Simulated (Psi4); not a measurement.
# HNC (SMILES [C-]#[NH+]) at PBE/aug-cc-pVTZ, part 2 of 2

Psi4 1.11. The steps go on from the part before.

**3. The doublet anion: energy and gradient at UPBE/aug-cc-pVTZ**

The input, input.in:

```
memory 2200 MB

molecule {
  -1 2
  C     -0.623470     0.883520    -0.241540
  N      0.031410    -0.044070     0.012200
  H      0.592060    -0.839450     0.229340
  symmetry c1
}

set {
  basis aug-cc-pVTZ
  reference uks
  puream true
  e_convergence 1e-09
  d_convergence 1e-08
  scf_type pk
  dft_radial_points 99
  dft_spherical_points 590
  maxiter 100
}

gradient('pbe')
print_variables()
```

The run is started by

```console
$ psi4 -n 1 input.in input.out
```

input.out:

```text
Psi4 1.11 release

gradient() will perform analytic gradient computation.

   => Loading Basis Set <=

    Name: AUG-CC-PVTZ
    Role: ORBITAL
    Keyword: BASIS

         ---------------------------------------------------------
                                   SCF
                              UKS Reference
                        1 Threads,   2098 MiB Core
         ---------------------------------------------------------

  ==> Geometry <==

    Molecular point group: c1
    Full point group: Cs

    Geometry (in Angstrom), charge = -1, multiplicity = 2:

       Center              X                  Y                   Z               Mass
    ------------   -----------------  -----------------  -----------------  -----------------
         C           -0.411262565635     0.546283626484    -0.000000000000    12.000000000000
         N            0.288549377371    -0.383199162236     0.000000000000    14.003074004430
         H            0.887626794088    -1.180202170561     0.000000000000     1.007825032230

  Running in c1 symmetry.

  Rotational constants: A = 35035000.70021  B =      1.52824  C =      1.52824 [cm^-1]
  Rotational constants: A = 1050322897594.77100  B =  45815.61654  C =  45815.61454 [MHz]
  Nuclear repulsion =   24.287414571477516

  Charge       = -1
  Multiplicity = 2
  Electrons    = 15
  Nalpha       = 8
  Nbeta        = 7

  ==> Algorithm <==

  SCF Algorithm Type is PK.
  DIIS enabled.
  MOM disabled.
  Fractional occupation disabled.
  Guess Type is SAD.
  Energy threshold   = 1.00e-09
  Density threshold  = 1.00e-08
  Integral threshold = 1.00e-12

  ==> Primary Basis <==

  Basis Set: AUG-CC-PVTZ
    Blend: AUG-CC-PVTZ
    Number of shells: 37
    Number of basis functions: 115
    Number of Cartesian functions: 135
    Spherical Harmonics?: true
    Max angular momentum: 3

  ==> DFT Potential <==

   => LibXC <=

    Version 7.1.2

   => Composite Functional: PBE <=

    PBE GGA Exchange-Correlation Functional

    Deriv               =              1
    GGA                 =           TRUE
    Meta                =          FALSE

    Exchange Hybrid     =          FALSE
    MP2 Hybrid          =          FALSE

   => Exchange Functionals <=

    1.0000     XC_GGA_X_PBE

   => Correlation Functionals <=

    1.0000     XC_GGA_C_PBE

   => LibXC Density Thresholds  <==

    XC_GGA_C_PBE:  1.00E-12
    XC_GGA_X_PBE:  1.00E-15

   => Molecular Quadrature <=

    Radial Scheme          =       TREUTLER
    Pruning Scheme         =           NONE
    Nuclear Scheme         =       TREUTLER

    Blocking Scheme        =         OCTREE
    BS radius alpha        =              1
    Pruning alpha          =              1
    Radial Points          =             99
    Spherical Points       =            590
    Total Points           =         171402
    Total Blocks           =           1331
    Max Points             =            256
    Max Functions          =            115
    Weights Tolerance      =       1.00E-15

  ==> Integral Setup <==

  Using in-core PK algorithm.
   Calculation information:
      Number of atoms:                   3
      Number of AO shells:              37
      Number of primitives:             71
      Number of atomic orbitals:       135
      Number of basis functions:       115

      Integral cutoff                 1.00e-12
      Number of threads:                 1

  Performing in-core PK
  Using 44495570 doubles for integral storage.
  We computed 247456 shell quartets total.
  Whereas there are 247456 unique shell quartets.

  ==> DiskJK: Disk-Based J/K Matrices <==

    J tasked:                  Yes
    K tasked:                   No
    wK tasked:                  No
    Memory [MiB]:             1334
    Schwarz Cutoff:          1E-12

  Cached 33.4% of DFT collocation blocks in 0.184 [GiB].

  Minimum eigenvalue in the overlap matrix is 1.0599188832E-04.
  Reciprocal condition number of the overlap matrix is 1.5495264466E-05.
    Using symmetric orthogonalization.

  ==> Pre-Iterations <==

  SCF Guess: Superposition of Atomic Densities via on-the-fly atomic UHF (no occupation information).

   -------------------------
    Irrep   Nso     Nmo
   -------------------------
     A        115     115
   -------------------------
    Total     115     115
   -------------------------

  ==> Iterations <==

                        Total Energy        Delta E     RMS |[F,P]|

   @UKS iter SAD:   -92.83354246148056   -9.28335e+01   0.00000e+00
   @UKS iter   1:   -92.70395199381845    1.29590e-01   8.76523e-03 DIIS/ADIIS
   @UKS iter   2:   -86.64827924220467    6.05567e+00   2.06936e-02 DIIS/ADIIS
   @UKS iter   3:   -93.28324164075168   -6.63496e+00   1.88067e-03 DIIS/ADIIS
   @UKS iter   4:   -93.28952391889312   -6.28228e-03   1.75382e-03 DIIS/ADIIS
   @UKS iter   5:   -93.30628063110279   -1.67567e-02   6.82916e-04 DIIS/ADIIS
   @UKS iter   6:   -93.31005109871687   -3.77047e-03   1.74741e-04 DIIS/ADIIS
   @UKS iter   7:   -93.31032931339695   -2.78215e-04   1.96052e-05 DIIS
   @UKS iter   8:   -93.31033456050785   -5.24711e-06   6.00552e-06 DIIS
   @UKS iter   9:   -93.31033527842710   -7.17919e-07   2.38705e-06 DIIS
   @UKS iter  10:   -93.31033537963775   -1.01211e-07   3.62402e-07 DIIS
   @UKS iter  11:   -93.31033538310459   -3.46684e-09   1.41182e-07 DIIS
   @UKS iter  12:   -93.31033538336567   -2.61082e-10   6.91585e-08 DIIS
   @UKS iter  13:   -93.31033538341795   -5.22817e-11   1.51279e-08 DIIS
   @UKS iter  14:   -93.31033538342120   -3.25429e-12   1.86014e-09 DIIS
  Energy and wave function converged.

  ==> Post-Iterations <==

   Electrons on quadrature grid:
      Nalpha   =    8.0005889347 ; deviation = 5.889e-04
      Nbeta    =    7.0000000317 ; deviation = 3.174e-08
      Ntotal   =   15.0005889665 ; deviation = 5.890e-04

   @Spin Contamination Metric:   2.840664543E-05
   @S^2 Expected:                7.500000000E-01
   @S^2 Observed:                7.500284066E-01
   @S   Expected:                5.000000000E-01
   @S   Observed:                5.000000000E-01

    Orbital Energies [Eh]
    ---------------------

    Alpha Occupied:

       1A    -13.896345     2A     -9.805917     3A     -0.740534
       4A     -0.472991     5A     -0.213988     6A     -0.213988
       7A     -0.154389     8A      0.062593

    Alpha Virtual:

       9A      0.093434    10A      0.093434    11A      0.126063
      12A      0.139277    13A      0.139277    14A      0.149773
      15A      0.158972    16A      0.189181    17A      0.189181
      18A      0.266802    19A      0.306815    20A      0.322342
      21A      0.322342    22A      0.341373    23A      0.341373
      24A      0.380779    25A      0.423901    26A      0.429711
      27A      0.429711    28A      0.453346    29A      0.453346
      30A      0.508725    31A      0.530022    32A      0.530022
      33A      0.559604    34A      0.660412    35A      0.705687
      36A      0.705687    37A      0.857371    38A      0.883348
      39A      0.883348    40A      0.900710    41A      0.900710
      42A      0.946342    43A      1.001101    44A      1.001101
      45A      1.012626    46A      1.012626    47A      1.036502
      48A      1.036502    49A      1.084562    50A      1.173465
      51A      1.173465    52A      1.184024    53A      1.222315
      54A      1.222315    55A      1.252872    56A      1.252872
      57A      1.278007    58A      1.358952    59A      1.514734
      60A      1.514734    61A      1.613274    62A      1.613274
      63A      1.618118    64A      1.618119    65A      1.892407
      66A      1.977812    67A      1.977812    68A      2.030203
      69A      2.032373    70A      2.032373    71A      2.166055
      72A      2.166056    73A      2.276924    74A      2.601728
      75A      2.601728    76A      2.648916    77A      3.115215
      78A      3.164056    79A      3.164056    80A      3.231517
      81A      3.231517    82A      3.360363    83A      3.360363
      84A      3.485087    85A      3.488926    86A      3.488926
      87A      3.521484    88A      3.521484    89A      3.591045
      90A      3.846378    91A      3.924813    92A      3.924813
      93A      4.010722    94A      4.010722    95A      4.391766
      96A      4.391766    97A      4.557233    98A      4.586157
      99A      4.586157   100A      4.748479   101A      4.748480
     102A      4.787794   103A      4.787794   104A      4.921401
     105A      5.058484   106A      5.058484   107A      5.401109
     108A      5.401122   109A      5.469653   110A      6.350826
     111A      6.446694   112A      6.446695   113A      7.846776
     114A     12.334092   115A     16.515411

    Beta Occupied:

       1A    -13.895769     2A     -9.805869     3A     -0.739917
       4A     -0.470569     5A     -0.213289     6A     -0.213289
       7A     -0.153771

    Beta Virtual:

       8A      0.094948     9A      0.094948    10A      0.105724
      11A      0.131665    12A      0.146354    13A      0.146354
      14A      0.163433    15A      0.201574    16A      0.201574
      17A      0.207593    18A      0.275746    19A      0.322945
      20A      0.322945    21A      0.325719    22A      0.351951
      23A      0.351951    24A      0.398638    25A      0.434687
      26A      0.437238    27A      0.437238    28A      0.462248
      29A      0.462249    30A      0.515308    31A      0.531195
      32A      0.531195    33A      0.565403    34A      0.665554
      35A      0.716559    36A      0.716559    37A      0.865698
      38A      0.886432    39A      0.886432    40A      0.902638
      41A      0.902638    42A      0.958569    43A      1.008440
      44A      1.008440    45A      1.014399    46A      1.014399
      47A      1.037468    48A      1.037468    49A      1.089726
      50A      1.175754    51A      1.175755    52A      1.189016
      53A      1.222433    54A      1.222433    55A      1.256853
      56A      1.256853    57A      1.280297    58A      1.363632
      59A      1.516851    60A      1.516851    61A      1.614454
      62A      1.614454    63A      1.621630    64A      1.621631
      65A      1.901559    66A      1.980398    67A      1.980398
      68A      2.033472    69A      2.033472    70A      2.035434
      71A      2.169017    72A      2.169017    73A      2.281063
      74A      2.603854    75A      2.603854    76A      2.650741
      77A      3.116948    78A      3.163801    79A      3.163801
      80A      3.231409    81A      3.231409    82A      3.361318
      83A      3.361318    84A      3.487063    85A      3.489383
      86A      3.489383    87A      3.523976    88A      3.523976
      89A      3.595548    90A      3.851064    91A      3.929211
      92A      3.929211    93A      4.014089    94A      4.014089
      95A      4.392691    96A      4.392691    97A      4.558640
      98A      4.587264    99A      4.587264   100A      4.754877
     101A      4.754877   102A      4.789560   103A      4.789560
     104A      4.926625   105A      5.059409   106A      5.059409
     107A      5.403437   108A      5.403450   109A      5.475469
     110A      6.354136   111A      6.449605   112A      6.449606
     113A      7.849870   114A     12.338188   115A     16.516636

    Final Occupation by Irrep:
              A
    DOCC [     7 ]
    SOCC [     1 ]
    NA   [     8 ]
    NB   [     7 ]

  @UKS Final Energy:   -93.31033538342120

   => Energetics <=

    Nuclear Repulsion Energy =             24.2874145714775160
    One-Electron Energy =                -175.2759042419595517
    Two-Electron Energy =                  70.2405249564591401
    DFT Exchange-Correlation Energy =     -12.5623706693983124
    Empirical Dispersion Energy =           0.0000000000000000
    VV10 Nonlocal Energy =                  0.0000000000000000
    Total Energy =                        -93.3103353834212044

  UHF NO Occupations:
  HONO-2 :    6  A 1.9999969
  HONO-1 :    7  A 1.9999924
  HONO-0 :    8  A 1.0000000
  LUNO+0 :    9  A 0.0000076
  LUNO+1 :   10  A 0.0000031
  LUNO+2 :   11  A 0.0000031
  LUNO+3 :   12  A 0.0000004

Computation Completed

Properties will be evaluated at   0.000000,   0.000000,   0.000000 [a0]

Properties computed using the SCF density matrix

 Multipole Moments:

 ------------------------------------------------------------------------------------
     Multipole            Electronic (a.u.)      Nuclear  (a.u.)        Total (a.u.)
 ------------------------------------------------------------------------------------

 L = 1.  Multiply by 2.5417464519 to convert [e a0] to [Debye]
 Dipole X            :         -3.0573159            0.8312849           -2.2260310
 Dipole Y            :          4.0666398           -1.1052905            2.9613493
 Dipole Z            :         -0.0000000            0.0000000           -0.0000000
 Magnitude           :                                                    3.7047002

 ------------------------------------------------------------------------------------

	total time  =         14 seconds =       0.23 minutes

         ------------------------------------------------------------
                                   SCF GRAD
         ------------------------------------------------------------

  ==> Geometry <==

    Molecular point group: c1
    Full point group: Cs

    Geometry (in Angstrom), charge = -1, multiplicity = 2:

       Center              X                  Y                   Z               Mass
    ------------   -----------------  -----------------  -----------------  -----------------
         C           -0.411262565635     0.546283626484    -0.000000000000    12.000000000000
         N            0.288549377371    -0.383199162236     0.000000000000    14.003074004430
         H            0.887626794088    -1.180202170561     0.000000000000     1.007825032230

  Nuclear repulsion =   24.287414571477516

  ==> Basis Set <==

  Basis Set: AUG-CC-PVTZ
    Blend: AUG-CC-PVTZ
    Number of shells: 37
    Number of basis functions: 115
    Number of Cartesian functions: 135
    Spherical Harmonics?: true
    Max angular momentum: 3

  ==> DirectJKGrad: Integral-Direct SCF Gradients <==

    Gradient:                    1
    J tasked:                  Yes
    K tasked:                   No
    wK tasked:                  No
    Integrals threads:           1
    Schwarz Cutoff:          1E-12

  ==> DFT Potential <==

   => LibXC <=

    Version 7.1.2

   => Composite Functional: PBE <=

    PBE GGA Exchange-Correlation Functional

    Deriv               =              1
    GGA                 =           TRUE
    Meta                =          FALSE

    Exchange Hybrid     =          FALSE
    MP2 Hybrid          =          FALSE

   => Exchange Functionals <=

    1.0000     XC_GGA_X_PBE

   => Correlation Functionals <=

    1.0000     XC_GGA_C_PBE

   => LibXC Density Thresholds  <==

    XC_GGA_C_PBE:  1.00E-12
    XC_GGA_X_PBE:  1.00E-15

   => Molecular Quadrature <=

    Radial Scheme          =       TREUTLER
    Pruning Scheme         =           NONE
    Nuclear Scheme         =       TREUTLER

    Blocking Scheme        =         OCTREE
    BS radius alpha        =              1
    Pruning alpha          =              1
    Radial Points          =             99
    Spherical Points       =            590
    Total Points           =         171402
    Total Blocks           =           1331
    Max Points             =            256
    Max Functions          =            115
    Weights Tolerance      =       1.00E-15

  -Total Gradient:
     Atom            X                  Y                   Z
    ------   -----------------  -----------------  -----------------
       1        0.011374987094    -0.015126478765    -0.000000000000
       2        0.000192403574    -0.000241147827     0.000000000000
       3       -0.011575410422     0.015378304213     0.000000000000

	total time  =          7 seconds =       0.12 minutes

  Variable Map:
  ----------------------------------------------------------------------------
  "CURRENT ENERGY"              =>     -93.310335383421
  "CURRENT REFERENCE ENERGY"    =>     -93.310335383421
  "DD SOLVATION ENERGY"         =>       0.000000000000
  "DFT FUNCTIONAL TOTAL ENERGY" =>     -93.310335383421
  "DFT TOTAL ENERGY"            =>     -93.310335383421
  "DFT VV10 ENERGY"             =>       0.000000000000
  "DFT XC ENERGY"               =>     -12.562370669398
  "GRID ELECTRONS ALPHA"        =>       8.000588934735
  "GRID ELECTRONS BETA"         =>       7.000000031744
  "GRID ELECTRONS TOTAL"        =>      15.000588966478
  "NUCLEAR REPULSION ENERGY"    =>      24.287414571478
  "ONE-ELECTRON ENERGY"         =>    -175.275904241960
  "PCM POLARIZATION ENERGY"     =>       0.000000000000
  "PE ENERGY"                   =>       0.000000000000
  "SCF ITERATION ENERGY"        =>     -93.310335383421
  "SCF ITERATIONS"              =>      14.000000000000
  "SCF TOTAL ENERGY"            =>     -93.310335383421
  "TWO-ELECTRON ENERGY"         =>      70.240524956459
  "XC GRID RADIAL POINTS"       =>      99.000000000000
  "XC GRID SPHERICAL POINTS"    =>     590.000000000000
  "XC GRID TOTAL POINTS"        =>  171402.000000000000

  Array Variable Map:
  ----------------------------------------------------------------------------
  "CURRENT DIPOLE"              =>      -2.226030996508 ... -0.000000000013 1 by 3
  "CURRENT GRADIENT"            =>       0.011374987094 ... 0.000000000000 3 by 3
  "DFT TOTAL GRADIENT"          =>       0.011374987094 ... 0.000000000000 3 by 3
  "SCF DIPOLE"                  =>      -2.226030996508 ... -0.000000000013 1 by 3
  "SCF TOTAL ENERGIES"          =>     -92.833542461481 ... -93.310335383421 1 by 15
  "SCF TOTAL GRADIENT"          =>       0.011374987094 ... 0.000000000000 3 by 3

    Psi4 run time: 0:00:20.90
```

It took 22 s on 1 thread of Intel Xeon 6975P-C (Granite Rapids), shared host; peak memory 0.74 GiB.

**4. Results**

This closing draws on all 2 parts.

Level: PBE/aug-cc-pVTZ.

| quantity | value |
| --- | --- |
| singlet HNC: total energy | -93.32154 Eh |
| singlet HNC: dipole moment | 3.12 D |
| singlet HNC: HOMO energy | -7.58 eV |
| singlet HNC: LUMO energy | -0.90 eV |
| singlet HNC: HOMO–LUMO gap | 6.68 eV |
| doublet anion: total energy | -93.31034 Eh |
| doublet anion: HOMO energy (highest over α and β) | 1.70 eV |
| doublet anion: LUMO energy (lowest over α and β) | 2.54 eV |
| doublet anion: ⟨S²⟩ | 0.750 |
| doublet anion: largest force on an atom | 0.990 eV/Å |
| vertical electron affinity (to the doublet anion) | -0.305 eV |

The anion lies 0.30 eV (29.4 kJ/mol) above the neutral: the electron isn't bound at this level, and such a value depends on the basis. At PBE/aug-cc-pVTZ: Experiment gives 3.05 D for the dipole moment (NIST CCCBDB), so the computed value is 0.07 D (2.4 %) too high. The HOMO (doublet anion) lies at positive energy, 1.70 eV, from the functional's self-interaction, a short basis or an electron that isn't bound; only total energies against the neutral tell.
